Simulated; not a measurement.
# SiN (doublet): from Hartree-Fock to the top rungs at distance Si1–N2 = 2.842 Å, cc-pVDZ

How much of the correlation energy of SiN (doublet) does each wave-function method recover here?

Computed with an electronic-structure code, Gaussian basis. Level: cc-pVDZ, core rule «outside noble gas», up to 6 orbitals frozen.

Plan: UHF; CCSD(T) on UHF; CISD; CCSDT(Q) on ROHF; CCSDT(Q) on UHF; CASSCF and MRCISD+Q, 3 electrons in 3 orbitals; CASSCF and NEVPT2, 3 electrons in 3 orbitals; CASSCF and MRCISD+Q, 9 electrons in 8 orbitals; CASSCF and NEVPT2, 9 electrons in 8 orbitals.

24 further runs of the same task are left out: 6 for a known fault of the program, 14 that didn't finish, 4 set aside as unsound or not needed.

## Step 1: What is computed

The geometry derives from a PBE0/def2-TZVP stationary point (not a proven minimum). One bond is set to the value named and the two fragments are kept rigid.

2 atoms, charge 0, spin multiplicity 2.

Atoms are counted from 1 here; the program's logs count them from 0.

No contacts short enough for the rule that draws bonds.

In the tables R marks a restricted open-shell determinant and U an unrestricted one; 'pair' is the active space of 3 electrons in 3 orbitals; 'valence' is the active space of 9 electrons in 8 orbitals; energies count from the table's Hartree-Fock row.

## Step 2: UHF

in.yaml

```yaml
crystal:
  periodic: [false, false, false]
  atoms:
    - {symbol: Si, position_ang: [0.000000, 0.000000, 0.000000]}
    - {symbol: N, position_ang: [0.000000, 0.000000, 2.842000]}
basis:
  gaussian: {orbitals: cc-pVDZ}
magnetization: {spin_polarized: true, initial_magnetization: 1}
hamiltonian: {xc: hf}
output: {orbitals: {seedname: orbitals}}
```

On the command line:

```
> dft run in.yaml --threads 1 --pin off --events-out ev --progress --plain --max-ram 2393MiB
```

The program printed:

```text
Functional definition: HF
  name "HF"
  cite "Fock, Z. Phys. 61, 126 (1930) doi:10.1007/BF01340294"
  parent pbe
  exchange = exact_x
  correlation = 0
323 factors; integrals over basis functions are off by at most 7.1e-4 eV
mean field evaluation 1: about -9321.8151 eV, gradient 3.4e1 eV
mean field evaluation 2: about -9321.8230 eV, gradient 3.4e1 eV
mean field evaluation 4: about -9333.3363 eV, gradient 6.5e0 eV
mean field evaluation 8: about -9336.7612 eV, gradient 9.7e0 eV
mean field evaluation 16: about -9339.9829 eV, gradient 3.0e-1 eV
mean field evaluation 32: about -9340.0377 eV, gradient 1.1e0 eV
mean field evaluation 64: about -9339.9792 eV, gradient 3.2e-1 eV
mean field evaluation 96: about -9336.2564 eV, gradient 1.4e1 eV
mean field evaluation 128: about -9337.5982 eV, gradient 4.4e0 eV
mean field evaluation 160: about -9338.0811 eV, gradient 3.4e-1 eV
mean field evaluation 192: about -9335.0821 eV, gradient 2.1e0 eV
mean field evaluation 224: about -9335.1168 eV, gradient 5.7e0 eV
mean field evaluation 256: about -9322.5907 eV, gradient 2.6e1 eV
mean field -9340.05621303 eV, -343.2407349115 hartree, gradient 2.6e-6 eV, S^2 2.755303; 8 other end points of the search recorded, 0 dependent functions left out
reference -9340.05621303 eV, -343.2407349115 hartree; 11, 10 occupied and 21, 22 virtual orbitals, 323 factors
Total energy: -9340.05621303 eV, -343.2407349115 hartree
```

It took 1.4 s on 1 thread of Arm Neoverse V1, shared host.

From the report: ⟨S²⟩ of the determinant 2.755 (pure doublet: 0.75). The determinant is far from a pure spin state, so its energy mixes those of several spin states (harmless only where they are near-degenerate, as at dissociation).

## Step 3: CCSD(T) on UHF

Edit in.yaml of step 2 so:

```diff
@@ -8,3 +8,3 @@
 magnetization: {spin_polarized: true, initial_magnetization: 1}
-hamiltonian: {xc: hf}
-output: {orbitals: {seedname: orbitals}}
+correlation: {method: ccsd_t, electrons: outside_noble_gas}
+output: {forces: true}
```

Same command.

The program printed (excerpt; [...] marks lines left out):

```text
Functional definition: HF
  name "HF"
  cite "Fock, Z. Phys. 61, 126 (1930) doi:10.1007/BF01340294"
  parent pbe
[...]
323 factors; integrals over basis functions are off by at most 7.1e-4 eV
[...]
mean field -9340.05621303 eV, -343.2407349115 hartree, gradient 2.7e-6 eV, S^2 2.755303; 31 other end points of the search recorded, 0 dependent functions left out
determinant -9340.05621303 eV, -343.2407349115 hartree, with singles and doubles -9344.23590420 eV, -343.3943357286 hartree
determinant -9339.98359595 eV, -343.2380662828 hartree, with singles and doubles -9344.31210790 eV, -343.3971361632 hartree
determinant -9338.50247774 eV, -343.1836361925 hartree, with singles and doubles -9343.08243513 eV, -343.3519465222 hartree
determinant -9338.42389281 eV, -343.1807482496 hartree, with singles and doubles -9343.19673817 eV, -343.3561470815 hartree
[...]
determinant -9339.98359595 eV, -343.2380662828 hartree, with singles and doubles -9344.32590375 eV, -343.3976431514 hartree
6 core orbitals not correlated: weight in the atoms' cores, before any rotation towards them, 1.000 or more for the frozen orbitals, at most 0.000 for the correlated occupied ones
reference -9339.98359595 eV, -343.2380662828 hartree; 5, 4 occupied and 21, 22 virtual orbitals, 323 factors
second order -3.30536312 eV of doubles, -0.00000000 eV of singles
cycle   1  -4.34230696 eV  change    8.4e-7 eV  update   3.6e-6
[...]
cycle   5  -4.34230214 eV  change    2.1e-6 eV  update   8.2e-7
perturbative correction -0.08619279 eV, -0.0031675267 hartree
[...]
Total energy: -9344.41209088 eV, -343.4008104699 hartree
Atom 0 at     0.000000     0.000000     0.000000 Å, force     0.000000     0.000000     0.676230 eV/Å
Atom 1 at     0.000000     0.000000     2.842000 Å, force     0.000000    -0.000000    -0.676230 eV/Å
Dipole moment:    -0.000000     0.000000    -0.178344 e Å
```

Wall time 6.5 s (1 thread of Arm Neoverse V1, shared host).

From the report: ⟨S²⟩ of the determinant 2.631 (pure doublet: 0.75); correlation -4.4285 eV; T1 0.030; largest double amplitude 0.10. The determinant is far from a pure spin state, so its energy mixes those of several spin states (harmless only where they are near-degenerate, as at dissociation).

## Step 4: CISD

in.yaml

```yaml
crystal:
  periodic: [false, false, false]
  atoms:
    - {symbol: Si, position_ang: [0.000000, 0.000000, 0.000000]}
    - {symbol: N, position_ang: [0.000000, 0.000000, 2.842000]}
basis:
  gaussian: {orbitals: cc-pVDZ}
magnetization: {spin_polarized: false, initial_magnetization: 1}
correlation: {active_space: {ras: {orbitals: [4, 1, 21], electrons: 9, max_holes: 2, max_particles: 2}, fixed_orbitals: true}}
```

Same command.

The program printed (excerpt; [...] marks lines left out):

```text
Functional definition: HF
  name "HF"
  cite "Fock, Z. Phys. 61, 126 (1930) doi:10.1007/BF01340294"
  parent pbe
[...]
323 factors; integrals over basis functions are off by at most 7.1e-4 eV
[...]
mean field -9335.14286625 eV, -343.0601727476 hartree, gradient 2.2e-6 eV, S^2 0.750000; 25 other end points of the search recorded, 0 dependent functions left out
reference -9335.14286625 eV, -343.0601727476 hartree; 11, 10 occupied and 21, 22 virtual orbitals, 323 factors
state -9340.89521222 eV, -343.2715675629 hartree
Total energy: -9340.89521222 eV, -343.2715675629 hartree
```

Run time: 2.5 s. Hardware: 1 thread of Arm Neoverse V1, shared host.

From the report: 5,126 determinants.

## Step 5: CCSDT(Q) on ROHF

Edit in.yaml of step 4 so:

```diff
@@ -8,2 +8,2 @@
 magnetization: {spin_polarized: false, initial_magnetization: 1}
-correlation: {active_space: {ras: {orbitals: [4, 1, 21], electrons: 9, max_holes: 2, max_particles: 2}, fixed_orbitals: true}}
+correlation: {method: ccsdt_q, electrons: outside_noble_gas}
```

The command is unchanged.

The program printed:

```text
Functional definition: HF
  name "HF"
  cite "Fock, Z. Phys. 61, 126 (1930) doi:10.1007/BF01340294"
  parent pbe
  exchange = exact_x
  correlation = 0
564 factors; integrals over basis functions are off by at most 1.7e-7 eV
mean field evaluation 1: about -9321.7138 eV, gradient 4.6e1 eV
mean field evaluation 2: about -9321.7204 eV, gradient 4.6e1 eV
mean field evaluation 4: about -9334.2370 eV, gradient 7.9e0 eV
mean field evaluation 8: about -9334.7592 eV, gradient 1.2e0 eV
mean field evaluation 16: about -9334.7883 eV, gradient 2.5e-1 eV
mean field evaluation 32: about -9330.6182 eV, gradient 2.2e1 eV
mean field evaluation 64: about -9334.7655 eV, gradient 2.5e-4 eV
mean field evaluation 96: about -9334.7055 eV, gradient 3.2e-1 eV
mean field evaluation 128: about -9334.9646 eV, gradient 3.2e0 eV
mean field evaluation 160: about -9335.1335 eV, gradient 3.5e-1 eV
mean field evaluation 192: about -9335.1422 eV, gradient 1.9e-1 eV
mean field evaluation 224: about -9335.1290 eV, gradient 7.5e-1 eV
mean field evaluation 256: about -9334.0320 eV, gradient 7.8e-1 eV
mean field evaluation 288: about -9334.6824 eV, gradient 4.9e-5 eV
mean field evaluation 320: about -9334.9973 eV, gradient 7.2e-1 eV
mean field evaluation 352: about -9331.2931 eV, gradient 1.7e1 eV
mean field evaluation 384: about -9333.7105 eV, gradient 5.2e0 eV
mean field evaluation 416: about -9334.7655 eV, gradient 3.4e-2 eV
mean field evaluation 448: about -9328.2323 eV, gradient 2.6e1 eV
mean field evaluation 480: about -9334.8996 eV, gradient 5.6e-1 eV
mean field evaluation 512: about -9334.2962 eV, gradient 7.5e-3 eV
mean field evaluation 544: about -9334.6824 eV, gradient 3.0e-4 eV
mean field evaluation 576: about -9333.1983 eV, gradient 1.4e-2 eV
mean field evaluation 608: about -9334.3383 eV, gradient 2.8e-1 eV
mean field evaluation 640: about -9334.0265 eV, gradient 1.1e0 eV
mean field evaluation 672: about -9331.4182 eV, gradient 5.0e0 eV
mean field evaluation 704: about -9332.6804 eV, gradient 9.5e0 eV
mean field evaluation 736: about -9334.5356 eV, gradient 3.7e0 eV
mean field evaluation 768: about -9332.8150 eV, gradient 8.7e0 eV
mean field evaluation 800: about -9334.9056 eV, gradient 3.2e-3 eV
mean field evaluation 832: about -9331.8636 eV, gradient 1.7e1 eV
mean field evaluation 864: about -9334.6824 eV, gradient 4.7e-2 eV
mean field evaluation 896: about -9334.9614 eV, gradient 1.1e-1 eV
mean field evaluation 928: about -9333.3121 eV, gradient 3.3e0 eV
mean field evaluation 960: about -9329.9296 eV, gradient 7.0e-2 eV
mean field evaluation 992: about -9335.1429 eV, gradient 3.6e-2 eV
mean field evaluation 1024: about -9334.3315 eV, gradient 1.0e1 eV
mean field evaluation 1056: about -9334.1433 eV, gradient 4.4e0 eV
mean field evaluation 1088: about -9334.6824 eV, gradient 1.5e-3 eV
mean field evaluation 1120: about -9334.4920 eV, gradient 3.0e0 eV
mean field evaluation 1152: about -9334.3397 eV, gradient 2.1e-3 eV
mean field evaluation 1184: about -9334.2940 eV, gradient 3.5e-1 eV
mean field evaluation 1216: about -9334.3396 eV, gradient 5.2e-2 eV
mean field evaluation 1248: about -9315.0906 eV, gradient 4.6e1 eV
mean field evaluation 1280: about -9334.0366 eV, gradient 2.0e-3 eV
mean field evaluation 1312: about -9329.2037 eV, gradient 1.8e1 eV
mean field evaluation 1344: about -9332.8292 eV, gradient 2.1e1 eV
mean field evaluation 1376: about -9334.7356 eV, gradient 1.7e0 eV
mean field evaluation 1408: about -9334.9056 eV, gradient 8.5e-4 eV
mean field evaluation 1440: about -9334.3397 eV, gradient 2.2e-4 eV
mean field evaluation 1472: about -9334.1829 eV, gradient 8.0e-2 eV
mean field evaluation 1504: about -9331.5051 eV, gradient 1.9e1 eV
mean field evaluation 1536: about -9334.0366 eV, gradient 3.4e-2 eV
mean field evaluation 1568: about -9335.1423 eV, gradient 1.5e-1 eV
mean field evaluation 1600: about -9334.0366 eV, gradient 6.0e-3 eV
mean field evaluation 1632: about -9333.2511 eV, gradient 6.8e0 eV
mean field evaluation 1664: about -9329.8073 eV, gradient 3.2e1 eV
mean field evaluation 1696: about -9329.6733 eV, gradient 3.6e1 eV
mean field evaluation 1728: about -9334.4704 eV, gradient 7.1e0 eV
mean field evaluation 1760: about -9334.3789 eV, gradient 2.7e0 eV
mean field evaluation 1792: about -9334.1733 eV, gradient 5.4e-1 eV
mean field evaluation 1824: about -9332.7584 eV, gradient 3.5e-4 eV
mean field evaluation 1856: about -9334.2368 eV, gradient 2.5e0 eV
mean field evaluation 1888: about -9332.7461 eV, gradient 4.0e-4 eV
mean field evaluation 1920: about -9334.4629 eV, gradient 5.2e0 eV
mean field evaluation 1952: about -9329.2090 eV, gradient 7.6e0 eV
mean field evaluation 1984: about -9335.0838 eV, gradient 1.3e0 eV
mean field evaluation 2016: about -9334.8796 eV, gradient 1.3e0 eV
mean field evaluation 2048: about -9334.2962 eV, gradient 5.9e-3 eV
mean field evaluation 2080: about -9334.2333 eV, gradient 1.2e1 eV
mean field evaluation 2112: about -9334.1830 eV, gradient 2.7e-2 eV
mean field evaluation 2144: about -9334.1830 eV, gradient 3.7e-4 eV
mean field evaluation 2176: about -9333.1980 eV, gradient 1.5e-1 eV
mean field evaluation 2208: about -9334.0366 eV, gradient 4.0e-4 eV
mean field evaluation 2240: about -9330.1851 eV, gradient 8.0e0 eV
mean field evaluation 2272: about -9334.8902 eV, gradient 1.5e0 eV
mean field evaluation 2304: about -9334.8979 eV, gradient 6.1e0 eV
mean field evaluation 2336: about -9334.6824 eV, gradient 6.4e-3 eV
mean field evaluation 2368: about -9334.6084 eV, gradient 1.9e0 eV
mean field evaluation 2400: about -9334.2962 eV, gradient 1.9e-4 eV
mean field evaluation 2432: about -9334.1830 eV, gradient 3.8e-4 eV
mean field evaluation 2464: about -9334.4873 eV, gradient 4.6e0 eV
mean field evaluation 2496: about -9334.9056 eV, gradient 1.8e-2 eV
mean field evaluation 2528: about -9333.1706 eV, gradient 1.9e0 eV
mean field evaluation 2560: about -9334.6824 eV, gradient 2.2e-6 eV
mean field -9335.14293955 eV, -343.0601754413 hartree, gradient 2.2e-6 eV, S^2 0.750000; 33 other end points of the search recorded, 0 dependent functions left out
[... 11 lines left out ...]
determinant -9335.14293955 eV, -343.0601754413 hartree, with singles and doubles -9340.62128411 eV, -343.2615008904 hartree
determinant -9334.96177581 eV, -343.0535177967 hartree, with singles and doubles -9340.00575249 eV, -343.2388805207 hartree
determinant -9334.90564876 eV, -343.0514551655 hartree, with singles and doubles -9341.40803292 eV, -343.2904133758 hartree
determinant -9334.76549964 eV, -343.0463047806 hartree, with singles and doubles -9341.22119010 eV, -343.2835470291 hartree
determinant -9334.68491336 eV, -343.0433432891 hartree, with singles and doubles -9340.23614986 eV, -343.2473474679 hartree
determinant -9334.68237890 eV, -343.0432501495 hartree, with singles and doubles -9340.23677921 eV, -343.2473705960 hartree
determinant -9334.33969398 eV, -343.0306567112 hartree, with singles and doubles -9339.82946090 eV, -343.2324019243 hartree
determinant -9334.29617315 eV, -343.0290573500 hartree, with singles and doubles -9339.77720185 eV, -343.2304814395 hartree
determinant -9334.18301027 eV, -343.0248986910 hartree, with singles and doubles -9339.63540747 eV, -343.2252705923 hartree
determinant -9334.03660427 eV, -343.0195183698 hartree, with singles and doubles -9339.72691487 eV, -343.2286334271 hartree
determinant -9333.53520902 eV, -343.0010924341 hartree, with singles and doubles -9340.97348606 eV, -343.2744440733 hartree
determinant -9333.19834793 eV, -342.9887130172 hartree, with singles and doubles -9338.38427844 eV, -343.1792924486 hartree
determinant -9332.75840564 eV, -342.9725454363 hartree, with singles and doubles -9339.65785265 eV, -343.2260954374 hartree
determinant -9332.74607273 eV, -342.9720922104 hartree, with singles and doubles -9340.21290779 eV, -343.2464933376 hartree
determinant -9332.63315031 eV, -342.9679423878 hartree, with singles and doubles -9340.05092199 eV, -343.2405404694 hartree
determinant -9331.67598559 eV, -342.9327672332 hartree, with singles and doubles -9341.22634919 eV, -343.2837366222 hartree
determinant -9334.90564876 eV, -343.0514551655 hartree, with singles and doubles -9341.37487404 eV, -343.2891948096 hartree
determinant -9334.76549964 eV, -343.0463047806 hartree, with singles and doubles -9341.36989495 eV, -343.2890118316 hartree
determinant -9333.53520902 eV, -343.0010924341 hartree, with no singles and doubles
determinant -9331.67598559 eV, -342.9327672332 hartree, with singles and doubles -9344.06459545 eV, -343.3880402483 hartree
unrestricted determinant -9340.05623860 eV, -343.2407358511 hartree, S^2 2.7553
6 core orbitals not correlated: weight in the atoms' cores, before any rotation towards them, 1.000 or more for the frozen orbitals, at most 0.000 for the correlated occupied ones
[... 1 line left out ...]
second order -12.58049573 eV of doubles, -0.08828149 eV of singles
[... 299 lines left out ...]
the amplitudes didn't converge, or were refused; trying again from first-order amplitudes
[... 299 lines left out ...]
Error: not converged in 300 cycles: update norm 1.155e-2, energy change 2.210e-2 eV, smallest ratio of the change in the update to the step in singles and doubles: 2.8e-4
```

Wall time 1.9 min (1 thread of Arm Neoverse V1, shared host); peak memory 0.39 GiB.

The run did not converge; it gives no energy for the table.

## Step 6: CCSDT(Q) on UHF

Edit in.yaml of step 5 so:

```diff
@@ -7,3 +7,3 @@
   gaussian: {orbitals: cc-pVDZ}
-magnetization: {spin_polarized: false, initial_magnetization: 1}
+magnetization: {spin_polarized: true, initial_magnetization: 1}
 correlation: {method: ccsdt_q, electrons: outside_noble_gas}
```

The command is unchanged.

The program printed (excerpt; [...] marks lines left out):

```text
Functional definition: HF
  name "HF"
  cite "Fock, Z. Phys. 61, 126 (1930) doi:10.1007/BF01340294"
  parent pbe
[...]
564 factors; integrals over basis functions are off by at most 1.7e-7 eV
[...]
mean field -9340.05623860 eV, -343.2407358511 hartree, gradient 2.7e-6 eV, S^2 2.755302; 31 other end points of the search recorded, 0 dependent functions left out
determinant -9340.05623860 eV, -343.2407358511 hartree, with singles and doubles -9344.23593541 eV, -343.3943368755 hartree
determinant -9339.98361521 eV, -343.2380669906 hartree, with singles and doubles -9344.31213192 eV, -343.3971370459 hartree
determinant -9338.50253218 eV, -343.1836381934 hartree, with singles and doubles -9343.08249203 eV, -343.3519486133 hartree
determinant -9338.42393314 eV, -343.1807497317 hartree, with singles and doubles -9343.19677963 eV, -343.3561486052 hartree
[...]
determinant -9334.95942491 eV, -343.0534314027 hartree, with singles and doubles -9341.00209221 eV, -343.2754953300 hartree
determinant -9340.05623860 eV, -343.2407358511 hartree, with singles and doubles -9344.23654348 eV, -343.3943592218 hartree
determinant -9339.98361521 eV, -343.2380669906 hartree, with singles and doubles -9344.32592666 eV, -343.3976439931 hartree
6 core orbitals not correlated: weight in the atoms' cores, before any rotation towards them, 1.000 or more for the frozen orbitals, at most 0.000 for the correlated occupied ones
reference -9339.98361521 eV, -343.2380669906 hartree; 5, 4 occupied and 21, 22 virtual orbitals, 564 factors
second order -3.30536867 eV of doubles, -0.00000000 eV of singles
cycle   1  -4.00260174 eV  change   -7.0e-1 eV  update   7.2e-2
[...]
cycle  75  -4.52902980 eV  change    4.9e-8 eV  update   1.0e-7
perturbative correction -0.02012051 eV, -0.0007394150 hartree
Total energy: -9344.53276551 eV, -343.4052451808 hartree
```

Run time: 18 s. Hardware: 1 thread of Arm Neoverse V1, shared host.

From the report: ⟨S²⟩ of the determinant 2.631 (pure doublet: 0.75); correlation -4.5492 eV; T1 0.052; largest double amplitude 0.22. The determinant is far from a pure spin state, so its energy mixes those of several spin states (harmless only where they are near-degenerate, as at dissociation).

## Step 7: CASSCF and MRCISD+Q, 3 electrons in 3 orbitals

in.yaml

```yaml
crystal:
  periodic: [false, false, false]
  atoms:
    - {symbol: Si, position_ang: [0.000000, 0.000000, 0.000000]}
    - {symbol: N, position_ang: [0.000000, 0.000000, 2.842000]}
basis:
  gaussian: {orbitals: cc-pVDZ}
magnetization: {spin_polarized: false, initial_magnetization: 1}
correlation: {method: fic_mrcisd_q, electrons: outside_noble_gas, active_space: {window: {electrons: 3, orbitals: 3}}}
```

The command is unchanged.

The program printed (excerpt; [...] marks lines left out):

```text
Functional definition: HF
  name "HF"
  cite "Fock, Z. Phys. 61, 126 (1930) doi:10.1007/BF01340294"
  parent pbe
[...]
323 factors; integrals over basis functions are off by at most 7.1e-4 eV
[...]
mean field -9335.14286625 eV, -343.0601727476 hartree, gradient 2.2e-6 eV, S^2 0.750000; 25 other end points of the search recorded, 0 dependent functions left out
reference -9335.14286625 eV, -343.0601727476 hartree; 11, 10 occupied and 21, 22 virtual orbitals, 323 factors
state -9337.62970988 eV, -343.1515625654 hartree
contracted CI cycle   1: correlation 0.00000000 eV, 0.0000000000 hartree, residual 1.81e1 eV
contracted CI cycle   2: correlation -5.32331354 eV, -0.1956281642 hartree, residual 3.22e0 eV
contracted CI cycle   3: correlation -5.60162462 eV, -0.2058559078 hartree, residual 1.41e0 eV
[...]
contracted CI cycle  12: correlation -5.54701240 eV, -0.2038489459 hartree, residual 1.49e-2 eV
contracted CI cycle  13: correlation -5.54701874 eV, -0.2038491789 hartree, residual 7.68e-3 eV
contracted CI cycle  14: correlation -5.54702030 eV, -0.2038492362 hartree, residual 4.14e-3 eV
contracted CI cycle  15: correlation -5.54702090 eV, -0.2038492581 hartree, residual 2.71e-3 eV
contracted CI cycle  16: correlation -5.54702116 eV, -0.2038492676 hartree, residual 1.82e-3 eV
contracted CI cycle  17: correlation -5.54702127 eV, -0.2038492717 hartree, residual 1.07e-3 eV
contracted CI cycle  18: correlation -5.54702130 eV, -0.2038492730 hartree, residual 5.31e-4 eV
contracted CI cycle  19: correlation -5.54702131 eV, -0.2038492733 hartree, residual 2.92e-4 eV
state -9335.31866397 eV, -343.0666331947 hartree; corrected -9341.91547868 eV, -343.3090616637 hartree
state -9337.62970988 eV, -343.1515625654 hartree; corrected -9344.52622046 eV, -343.4050046546 hartree
[...]
Total energy: -9344.52622046 eV, -343.4050046546 hartree
```

Wall time 6 s (1 thread of Arm Neoverse V1, shared host).

From the report: 9 determinants; active occupations 1.15, 1.00, 0.85.

(Continued in part 2 of 2.)
